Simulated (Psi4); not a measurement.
# COF2 (carbonyl fluoride) at SVWN5/aug-cc-pVDZ

What is the vertical electron affinity of COF2 (carbonyl fluoride) at SVWN5/aug-cc-pVDZ? Input form: a Python script.

The results are computed with Psi4 1.11.

2 further runs of the same task are left out: 2 set aside as unsound or not needed.

**What was measured.**

NIST CCCBDB quotes, for the gas: dipole moment 0.95 D.

The results are compared with them further down.

### 1 The molecule

The species is COF2 (4 atoms), meant as a singlet with charge 0. SMILES: `O=C(F)F`. The shape is that of a PBE0-D4/def2-TZVP optimisation.

Bond lengths: O1–C2 1.169 Å, C2–F3 1.309 Å, C2–F4 1.309 Å. Angles: O1–C2–F3 126.1°, O1–C2–F4 126.1°, F3–C2–F4 107.8°.

### 2 Energy and gradient at SVWN5/aug-cc-pVDZ

Contents of job.py:

```python
import psi4

psi4.set_memory(2200000000)
psi4.set_num_threads(1)
psi4.core.set_output_file('run.log', False)

m = psi4.geometry("""
O     -1.242660    -0.157400     0.153910
C     -0.091830    -0.011630     0.011370
F      0.845490    -0.826670     0.424670
F      0.488990     0.995700    -0.589960
symmetry c1
""")

psi4.set_options({
    'basis': 'aug-cc-pVDZ',
    'reference': 'rks',
    'puream': True,
    'e_convergence': 1e-09,
    'd_convergence': 1e-08,
    'scf_type': 'pk',
    'dft_radial_points': 99,
    'dft_spherical_points': 590,
})

energy_value, wavefunction = psi4.gradient('scf', dft_functional={"name": "SVWN5", "x_functionals": {"LDA_X": {}}, "c_functionals": {"LDA_C_VWN": {}}}, return_wfn=True)
print('gradient / Eh bohr^-1')
print(energy_value.np.round(6))
print(f'energy = {wavefunction.energy():.10f} Eh')
for k, v in sorted(psi4.core.scalar_variables().items()):
    print(f'{k:45s} {v:18.10f}')
```

Run with:

```bash
$ python job.py
```

run.log:

```text
[...]
  Running in c1 symmetry.
[...]
  Nuclear repulsion =  120.136422940772235
[...]
  Multiplicity = 1
[...]
  Nalpha       = 16
  Nbeta        = 16
[...]
    Number of basis functions: 92
[...]
   @RKS iter   1:  -310.75682220775548    1.79119e-02   7.57544e-03 ADIIS/DIIS
[...]
   @RKS iter  12:  -310.93594284844255   -7.95808e-13   1.05500e-09 DIIS
[...]
    Orbital Energies [Eh]
    ---------------------
    Doubly Occupied:
       1A    -24.194148     2A    -24.194138     3A    -18.672323
       4A    -10.038168     5A     -1.248465     6A     -1.175674
       7A     -1.034985     8A     -0.646334     9A     -0.586012
      10A     -0.538969    11A     -0.498561    12A     -0.437947
      13A     -0.431739    14A     -0.416145    15A     -0.373335
      16A     -0.320854
[...]
  @RKS Final Energy:  -310.93594284844255
   => Energetics <=
    Nuclear Repulsion Energy =            120.1364229407722348
    One-Electron Energy =                -670.2233640349527377
    Two-Electron Energy =                 271.8670135505218468
    DFT Exchange-Correlation Energy =     -32.7160153047839444
    Empirical Dispersion Energy =           0.0000000000000000
    VV10 Nonlocal Energy =                  0.0000000000000000
    Total Energy =                       -310.9359428484425507
[...]
 Multipole Moments:
 ------------------------------------------------------------------------------------
     Multipole            Electronic (a.u.)      Nuclear  (a.u.)        Total (a.u.)
 ------------------------------------------------------------------------------------
 L = 1.  Multiply by 2.5417464519 to convert [e a0] to [Debye]
 Dipole X            :          1.5646727           -1.1401014            0.4245713
 Dipole Y            :          0.1981949           -0.1444089            0.0537860
 Dipole Z            :         -0.1938007            0.1412094           -0.0525913
 Magnitude           :                                                    0.4311839
[...]
  -Total Gradient:
     Atom            X                  Y                   Z
    ------   -----------------  -----------------  -----------------
       1        0.026496261565     0.003356105650    -0.003281689309
       2       -0.011132149946    -0.001407776801     0.001377357118
       3       -0.009214471637     0.006865477020    -0.003412726801
       4       -0.006149109655    -0.008813755640     0.005317003151
[...]
```

On the terminal:

```text
gradient / Eh bohr^-1
[[ 0.026496  0.003356 -0.003282]
 [-0.011132 -0.001408  0.001377]
 [-0.009214  0.006865 -0.003413]
 [-0.006149 -0.008814  0.005317]]
energy = -310.9359428484 Eh
CURRENT ENERGY                                   -310.9359428484
CURRENT REFERENCE ENERGY                         -310.9359428484
DD SOLVATION ENERGY                                 0.0000000000
DFT FUNCTIONAL TOTAL ENERGY                      -310.9359428484
DFT TOTAL ENERGY                                 -310.9359428484
DFT VV10 ENERGY                                     0.0000000000
DFT XC ENERGY                                     -32.7160153048
GRID ELECTRONS ALPHA                               15.9999999563
GRID ELECTRONS BETA                                15.9999999563
GRID ELECTRONS TOTAL                               31.9999999126
NUCLEAR REPULSION ENERGY                          120.1364229408
ONE-ELECTRON ENERGY                              -670.2233640350
PCM POLARIZATION ENERGY                             0.0000000000
PE ENERGY                                           0.0000000000
SCF ITERATION ENERGY                             -310.9359428484
SCF ITERATIONS                                     12.0000000000
SCF TOTAL ENERGY                                 -310.9359428484
TWO-ELECTRON ENERGY                               271.8670135505
XC GRID RADIAL POINTS                              99.0000000000
XC GRID SPHERICAL POINTS                          590.0000000000
XC GRID TOTAL POINTS                           228515.0000000000
```

It took 30 s on 1 thread of Intel Xeon at 2.50GHz (Skylake/Cascade Lake), shared host; peak memory 0.51 GiB.

### 3 The doublet anion, same level

Contents of run.py:

```python
import psi4

psi4.set_memory('2200 MB')
psi4.set_num_threads(1)
psi4.core.set_output_file('run.log', False)

m = psi4.geometry("""
-1 2
O
C 1 1.16875
F 2 1.309074 1 126.07761
F 2 1.30907 1 126.07782 3 -179.99993
symmetry c1
no_reorient
no_com
""")

options = {'basis': 'aug-cc-pVDZ', 'reference': 'uks', 'puream': True, 'e_convergence': 1e-09, 'd_convergence': 1e-08, 'scf_type': 'pk', 'dft_radial_points': 99, 'dft_spherical_points': 590, 'maxiter': 100}
psi4.set_options(options)

e_tot = psi4.gradient('scf', dft_functional={"name": "SVWN5", "x_functionals": {"LDA_X": {}}, "c_functionals": {"LDA_C_VWN": {}}}, molecule=m)
print('gradient / Eh bohr^-1')
print(e_tot.np.round(6))
for k, v in sorted(psi4.core.scalar_variables().items()):
    print(f'{k:45s} {v:18.10f}')
```

Run with:

```bash
$ python run.py
```

run.log:

```text
[...]
  Running in c1 symmetry.
[...]
  Nuclear repulsion =  120.136421101656310
[...]
  Multiplicity = 2
[...]
  Nalpha       = 17
  Nbeta        = 16
[...]
    Number of basis functions: 92
[...]
   @UKS iter   1:  -310.51694619772547    2.57788e-01   9.64509e-03 ADIIS/DIIS
[...]
   @UKS iter  15:  -310.90134681446273   -1.13687e-12   2.41702e-09 DIIS
[...]
   @S^2 Observed:                7.502215929E-01
[...]
    Orbital Energies [Eh]
    ---------------------
    Alpha Occupied:
       1A    -24.000191     2A    -24.000181     3A    -18.483674
       4A     -9.846400     5A     -1.054048     6A     -0.981983
       7A     -0.846028     8A     -0.455509     9A     -0.395404
      10A     -0.346780    11A     -0.312047    12A     -0.245446
      13A     -0.245340    14A     -0.225461    15A     -0.185188
      16A     -0.135594    17A      0.100210
    Alpha Virtual:
      18A      0.112764    19A      0.133259    20A      0.138950
      21A      0.141631    22A      0.238904    23A      0.249580
      24A      0.264057    25A      0.269406    26A      0.285308
[...]
  @UKS Final Energy:  -310.90134681446273
   => Energetics <=
    Nuclear Repulsion Energy =            120.1364211016563104
    One-Electron Energy =                -676.2865152071595958
    Two-Electron Energy =                 278.0894259108043229
    DFT Exchange-Correlation Energy =     -32.8406786197637928
    Empirical Dispersion Energy =           0.0000000000000000
    VV10 Nonlocal Energy =                  0.0000000000000000
    Total Energy =                       -310.9013468144627268
[...]
 Multipole Moments:
 ------------------------------------------------------------------------------------
     Multipole            Electronic (a.u.)      Nuclear  (a.u.)        Total (a.u.)
 ------------------------------------------------------------------------------------
 L = 1.  Multiply by 2.5417464519 to convert [e a0] to [Debye]
 Dipole X            :          0.0000002            0.0000005            0.0000007
 Dipole Y            :         -0.0000125            0.0000024           -0.0000101
 Dipole Z            :          1.1475039           -1.1578537           -0.0103498
 Magnitude           :                                                    0.0103498
[...]
  -Total Gradient:
     Atom            X                  Y                   Z
    ------   -----------------  -----------------  -----------------
       1        0.000000327597    -0.000000130397     0.041564258956
       2       -0.000000838329     0.000002017285    -0.013463566159
       3        0.000000241110     0.023154414769    -0.014049392669
       4        0.000000269404    -0.023156315366    -0.014050759763
[...]
```

Standard output:

```text
gradient / Eh bohr^-1
[[ 0.0000e+00 -0.0000e+00  4.1564e-02]
 [-1.0000e-06  2.0000e-06 -1.3464e-02]
 [ 0.0000e+00  2.3154e-02 -1.4049e-02]
 [ 0.0000e+00 -2.3156e-02 -1.4051e-02]]
CURRENT ENERGY                                   -310.9013468145
CURRENT REFERENCE ENERGY                         -310.9013468145
DD SOLVATION ENERGY                                 0.0000000000
DFT FUNCTIONAL TOTAL ENERGY                      -310.9013468145
DFT TOTAL ENERGY                                 -310.9013468145
DFT VV10 ENERGY                                     0.0000000000
DFT XC ENERGY                                     -32.8406786198
GRID ELECTRONS ALPHA                               16.9999999330
GRID ELECTRONS BETA                                15.9999999560
GRID ELECTRONS TOTAL                               32.9999998889
NUCLEAR REPULSION ENERGY                          120.1364211017
ONE-ELECTRON ENERGY                              -676.2865152072
PCM POLARIZATION ENERGY                             0.0000000000
PE ENERGY                                           0.0000000000
SCF ITERATION ENERGY                             -310.9013468145
SCF ITERATIONS                                     15.0000000000
SCF TOTAL ENERGY                                 -310.9013468145
TWO-ELECTRON ENERGY                               278.0894259108
XC GRID RADIAL POINTS                              99.0000000000
XC GRID SPHERICAL POINTS                          590.0000000000
XC GRID TOTAL POINTS                           228515.0000000000
```

Run time: 43 s. Hardware: 1 thread of Intel Xeon at 2.50GHz (Skylake/Cascade Lake), shared host; peak memory 0.51 GiB.

### 4 Outcome

Level: SVWN5/aug-cc-pVDZ.

```
                                         quantity          value
                       singlet COF2: total energy  -310.93594 Eh
                      singlet COF2: dipole moment         1.10 D
                        singlet COF2: HOMO energy       -8.73 eV
                        singlet COF2: LUMO energy       -2.06 eV
                      singlet COF2: HOMO–LUMO gap        6.67 eV
           singlet COF2: largest force on an atom     1.384 eV/Å
                      doublet anion: total energy  -310.90135 Eh
doublet anion: HOMO energy (highest over α and β)        2.73 eV
 doublet anion: LUMO energy (lowest over α and β)        3.07 eV
                              doublet anion: ⟨S²⟩          0.750
          doublet anion: largest force on an atom     2.137 eV/Å
vertical electron affinity (to the doublet anion)      -0.941 eV
```

In words: The anion lies 0.94 eV (21.7 kcal/mol) above the neutral: the electron isn't bound at this level, and such a value depends on the basis. The largest force (singlet COF2) is 1.38 eV/Å: the shape isn't a stationary point for this species at this level. At SVWN5/aug-cc-pVDZ: Experiment gives 0.95 D for the dipole moment (NIST CCCBDB), so the computed value is 0.15 D (15 %) too high. The HOMO (doublet anion) lies at positive energy, 2.73 eV, as semi-local functionals often give for anions; only total energies tell whether the electron is bound.
